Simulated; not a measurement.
**SiH₅ (doublet): one geometry, many settings at distance Si1–H5 along a hydrogen transfer = 1.613 Å**

What do other methods and options give for SiH₅ (doublet) at this geometry, and how long do they take?

Computed with an electronic-structure code, Gaussian basis. Level: the settings change from run to run.

10 further runs of the same task are left out: 1 for a mislabelled method, 8 that didn't finish, 1 set aside as unsound or not needed.

## 1. The geometry

The geometry derives from fragments relaxed apart (PBE0/def2-TZVP) and kept rigid, so it is no stationary point. A hydrogen atom is moved between rigid fragments.

6 atoms, charge 0, spin multiplicity 2.

Atoms are counted from 1 here; the program's logs count them from 0.

Bond lengths: Si1–H2 1.485 Å, Si1–H3 1.485 Å, Si1–H4 1.485 Å, Si1–H5 1.613 Å. Angles: H2–Si1–H3 109.5°, H2–Si1–H4 109.5°, H2–Si1–H5 109.5°, H3–Si1–H4 109.5°, H3–Si1–H5 109.5°, H4–Si1–H5 109.5°.

## 2. MP2 on UHF/6-31G

Contents of in.yaml:

```yaml
crystal:
  periodic: [false, false, false]
  atoms:
    - {symbol: Si, position_ang: [-0.080890, 0.000000, 0.000000]}
    - {symbol: H, position_ang: [-0.575762, 1.399708, 0.000000]}
    - {symbol: H, position_ang: [-0.575761, -0.699854, 1.212183]}
    - {symbol: H, position_ang: [-0.575762, -0.699854, -1.212183]}
    - {symbol: H, position_ang: [1.532110, 0.000000, 0.000000]}
    - {symbol: H, position_ang: [2.449110, 0.000000, 0.000000]}
basis:
  gaussian: {orbitals: 6-31G}
magnetization: {spin_polarized: true, initial_magnetization: 1}
correlation: {method: mp2, electrons: valence}
scf: {lower_state_search: off}
```

On the command line:

```console
> dft run in.yaml --threads 1 --pin off --events-out ev --progress --plain --max-ram 2393MiB
```

What it wrote:

```text
Functional definition: HF
  name "HF"
  cite "Fock, Z. Phys. 61, 126 (1930) doi:10.1007/BF01340294"
  parent pbe
  exchange = exact_x
  correlation = 0
these checks for a lower state are left out or cut short: stability, starts, cluster_reference, orbital_swaps, neighbouring_geometries, increment
300 factors; integrals over basis functions are off by at most 6.5e-4 eV
mean field evaluation 1: about -7935.5620 eV, gradient 6.7e0 eV
mean field evaluation 2: about -7935.5652 eV, gradient 6.7e0 eV
mean field evaluation 4: about -7936.1686 eV, gradient 9.6e-1 eV
mean field evaluation 8: about -7936.1910 eV, gradient 4.2e-3 eV
mean field -7936.19097535 eV, -291.6496390006 hartree, gradient 6.3e-6 eV, S^2 0.775666; 0 other end points of the search recorded, 0 dependent functions left out
5 core orbitals not correlated: weight in the atoms' cores, before any rotation towards them, 1.000 or more for the frozen orbitals, at most 0.000 for the correlated occupied ones
reference -7936.19097535 eV, -291.6496390006 hartree; 5, 4 occupied and 13, 14 virtual orbitals, 300 factors
second order -1.79567049 eV of doubles, -0.00000000 eV of singles
Total energy: -7937.98664583 eV, -291.7156286738 hartree
Checks for a lower state left out: stability, starts, cluster_reference, orbital_swaps, neighbouring_geometries, increment
```

Run time: 0.12 s. Hardware: 1 thread of Intel Xeon Platinum 8488C, shared host.

From the report: ⟨S²⟩ of the determinant 0.776 (pure doublet: 0.75).

## 3. BCCD on ROHF/cc-pVDZ

Changes to in.yaml since step 2:

```diff
@@ -10,5 +10,5 @@
 basis:
-  gaussian: {orbitals: 6-31G}
-magnetization: {spin_polarized: true, initial_magnetization: 1}
-correlation: {method: mp2, electrons: valence}
-scf: {lower_state_search: off}
+  gaussian: {orbitals: cc-pVDZ}
+magnetization: {spin_polarized: false, initial_magnetization: 1}
+correlation: {method: bccd, electrons: all}
+scf: {lower_state_search: light}
```

Launched as before.

What it wrote (excerpt; [...] marks lines left out):

```text
Functional definition: HF
  name "HF"
  cite "Fock, Z. Phys. 61, 126 (1930) doi:10.1007/BF01340294"
  parent pbe
[...]
397 factors; integrals over basis functions are off by at most 1.0e-3 eV
[...]
mean field -7937.76009329 eV, -291.7073030214 hartree, gradient 3.8e-6 eV, S^2 0.750000; 0 other end points of the search recorded, 0 dependent functions left out
[...]
reference -7937.76009329 eV, -291.7073030214 hartree; 10, 9 occupied and 33, 34 virtual orbitals, 397 factors
second order -3.77041898 eV of doubles, -0.09868642 eV of singles
cycle   1  -4.56105029 eV  change   -6.9e-1 eV  update   5.9e-2
[...]
cycle   9  -4.79608417 eV  change    8.4e-6 eV  update   8.0e-6
Total energy: -7942.55617746 eV, -291.8835558639 hartree
```

Run time: 1.1 s. Hardware: 1 thread of Intel Xeon Platinum 8488C, shared host.

From the report: correlation -4.7961 eV; largest double amplitude 0.03.

## 4. BCCD(T) on ROHF/cc-pVDZ

Changes to in.yaml since step 3:

```diff
@@ -12,3 +12,3 @@
 magnetization: {spin_polarized: false, initial_magnetization: 1}
-correlation: {method: bccd, electrons: all}
-scf: {lower_state_search: light}
+correlation: {method: bccd_t, electrons: valence}
+scf: {lower_state_search: off}
```

Launched as before.

What it wrote (excerpt; [...] marks lines left out):

```text
Functional definition: HF
  name "HF"
  cite "Fock, Z. Phys. 61, 126 (1930) doi:10.1007/BF01340294"
  parent pbe
[...]
397 factors; integrals over basis functions are off by at most 1.0e-3 eV
[...]
mean field -7937.76009329 eV, -291.7073030214 hartree, gradient 3.8e-6 eV, S^2 0.750000; 0 other end points of the search recorded, 0 dependent functions left out
5 core orbitals not correlated: weight in the atoms' cores, before any rotation towards them, 1.000 or more for the frozen orbitals, at most 0.000 for the correlated occupied ones
reference -7937.76009329 eV, -291.7073030214 hartree; 5, 4 occupied and 33, 34 virtual orbitals, 397 factors
second order -3.57153498 eV of doubles, -0.09856504 eV of singles
cycle   1  -4.37196710 eV  change   -7.0e-1 eV  update   6.0e-2
[...]
cycle   9  -4.60746972 eV  change    1.0e-5 eV  update   8.2e-6
perturbative correction -0.08627754 eV, -0.0031706410 hartree
Total energy: -7942.45384055 eV, -291.8797950517 hartree
Checks for a lower state left out: stability, starts, cluster_reference, orbital_swaps, neighbouring_geometries, increment
```

It took 0.75 s on 1 thread of Intel Xeon Platinum 8488C, shared host.

From the report: correlation -4.6937 eV; largest double amplitude 0.03.

## 5. CCSD(T) on UHF/def2-SVP

Changes to in.yaml since step 4:

```diff
@@ -10,5 +10,5 @@
 basis:
-  gaussian: {orbitals: cc-pVDZ}
-magnetization: {spin_polarized: false, initial_magnetization: 1}
-correlation: {method: bccd_t, electrons: valence}
-scf: {lower_state_search: off}
+  gaussian: {orbitals: def2-SVP}
+magnetization: {spin_polarized: true, initial_magnetization: 1}
+correlation: {method: ccsd_t, electrons: all}
+accuracy: high
```

The command is unchanged.

What it wrote (excerpt; [...] marks lines left out):

```text
Functional definition: HF
  name "HF"
  cite "Fock, Z. Phys. 61, 126 (1930) doi:10.1007/BF01340294"
  parent pbe
[...]
869 factors; integrals over basis functions are off by at most 3.5e-9 eV
[...]
mean field -7935.50144370 eV, -291.6242991801 hartree, gradient 2.5e-8 eV, S^2 0.772314; 0 other end points of the search recorded, 0 dependent functions left out
reference -7935.50144370 eV, -291.6242991801 hartree; 10, 9 occupied and 33, 34 virtual orbitals, 869 factors
second order -3.68838122 eV of doubles, -0.00000000 eV of singles
cycle   1  -4.33686802 eV  change   -6.5e-1 eV  update   5.9e-2
[...]
cycle  20  -4.60384098 eV  change  -4.9e-10 eV  update  4.3e-10
perturbative correction -0.08868234 eV, -0.0032590160 hartree
Total energy: -7940.19396703 eV, -291.7967462314 hartree
```

Wall time 2.5 s (1 thread of Intel Xeon Platinum 8488C, shared host).

From the report: ⟨S²⟩ of the determinant 0.772 (pure doublet: 0.75); correlation -4.6925 eV; T1 0.010; largest double amplitude 0.04.

## 6. CCSDT/cc-pVDZ

Changes to in.yaml since step 5:

```diff
@@ -10,5 +10,6 @@
 basis:
-  gaussian: {orbitals: def2-SVP}
-magnetization: {spin_polarized: true, initial_magnetization: 1}
-correlation: {method: ccsd_t, electrons: all}
+  gaussian: {orbitals: cc-pVDZ}
+magnetization: {spin_polarized: false, initial_magnetization: 1}
+hamiltonian: {xc: {name: PBE}}
+correlation: {method: ccsdt, electrons: outside_noble_gas}
 accuracy: high
```

Launched as before.

What it wrote (excerpt; [...] marks lines left out):

```text
Functional definition: PBE
  name "PBE"
  cite "Perdew, Burke & Ernzerhof, Phys. Rev. Lett. 77, 3865 (1996) doi:10.1103/PhysRevLett.77.3865"
  parent pbe
[...]
954 factors; integrals over basis functions are off by at most 3.9e-9 eV
[...]
mean field -7951.26408362 eV, -292.2035655127 hartree, gradient 2.5e-8 eV, S^2 0.750000; 0 other end points of the search recorded, 0 dependent functions left out
5 core orbitals not correlated: weight in the atoms' cores, before any rotation towards them, 1.000 or more for the frozen orbitals, at most 0.000 for the correlated occupied ones
reference -7937.38966875 eV, -291.6936901705 hartree; 5, 4 occupied and 33, 34 virtual orbitals, 954 factors
second order -3.76689305 eV of doubles, -0.29969200 eV of singles
cycle   1  -4.68075282 eV  change   -6.1e-1 eV  update   5.9e-2
[...]
cycle  22  -5.00699915 eV  change  -9.7e-11 eV  update  3.3e-10
Total energy: -7942.39666789 eV, -291.8776939953 hartree
```

Wall time 8.5 s (1 thread of Intel Xeon Platinum 8488C, shared host).

From the report: correlation -5.0070 eV; T1 0.025; largest double amplitude 0.04. The orbitals are Kohn-Sham ones, so correlation energy and T1 don't compare with those on Hartree-Fock orbitals.

## 7. CCSDTQ on ROHF/STO-3G

Changes to in.yaml since step 6:

```diff
@@ -10,6 +10,5 @@
 basis:
-  gaussian: {orbitals: cc-pVDZ}
+  gaussian: {orbitals: STO-3G}
 magnetization: {spin_polarized: false, initial_magnetization: 1}
-hamiltonian: {xc: {name: PBE}}
-correlation: {method: ccsdt, electrons: outside_noble_gas}
-accuracy: high
+correlation: {method: ccsdtq, electrons: all, diis_vectors: 12}
+scf: {lower_state_search: light}
```

Launched as before.

What it wrote (excerpt; [...] marks lines left out):

```text
Functional definition: HF
  name "HF"
  cite "Fock, Z. Phys. 61, 126 (1930) doi:10.1007/BF01340294"
  parent pbe
[...]
220 factors; integrals over basis functions are off by at most 2.6e-8 eV
[...]
mean field -7846.23391435 eV, -288.3437779839 hartree, gradient 3.5e-6 eV, S^2 0.750000; 0 other end points of the search recorded, 0 dependent functions left out
reference -7846.23391435 eV, -288.3437779839 hartree; 10, 9 occupied and 4, 5 virtual orbitals, 220 factors
second order -1.48299061 eV of doubles, -0.11116048 eV of singles
cycle   1  -2.09139257 eV  change   -4.9e-1 eV  update   6.0e-2
[...]
cycle  11  -2.39769253 eV  change   -1.7e-6 eV  update   1.3e-6
Total energy: -7848.63160688 eV, -288.4318915591 hartree
```

Run time: 51 s. Hardware: 1 thread of Intel Xeon Platinum 8488C, shared host; peak memory 0.47 GiB.

From the report: correlation -2.3977 eV; T1 0.013; largest double amplitude 0.10.

## 8. The runs in one table

Where basis and cores are those of an earlier UCCSDT(Q)/cc-pVDZ run (-7942.4766 eV), and the state is the same kind, the miss against it is given.

```
                          level         correlated  functions  energy (eV)  from UCCSDT(Q) (meV)    time
               MP2 on UHF/6-31G            valence         23   -7937.9866                        0.12 s
           BCCD on ROHF/cc-pVDZ                all         43   -7942.5562                         1.1 s
        BCCD(T) on ROHF/cc-pVDZ            valence         43   -7942.4538                  22.8  0.75 s
        CCSD(T) on UHF/def2-SVP                all         43   -7940.1940                         2.5 s
CCSDT/cc-pVDZ (on PBE orbitals)  outside noble gas         43   -7942.3967                  80.0   8.5 s
          CCSDTQ on ROHF/STO-3G                all         14   -7848.6316                          51 s
```

## 9. Outcome

```
quantity                        value
    runs                            6
quickest     MP2 on UHF/6-31G, 0.12 s
 slowest  CCSDTQ on ROHF/STO-3G, 51 s
```

**Reading.** Total energies in different bases, with other cores or another treatment of relativity can't be set against each other. CCSDTQ on ROHF/STO-3G took 425 times as long as MP2 on UHF/6-31G; the jobs differ in more than the method. Among the correlated runs with a miss given, it spans +23 to +80 meV. Cores frozen from Kohn-Sham orbitals shift the total energy.
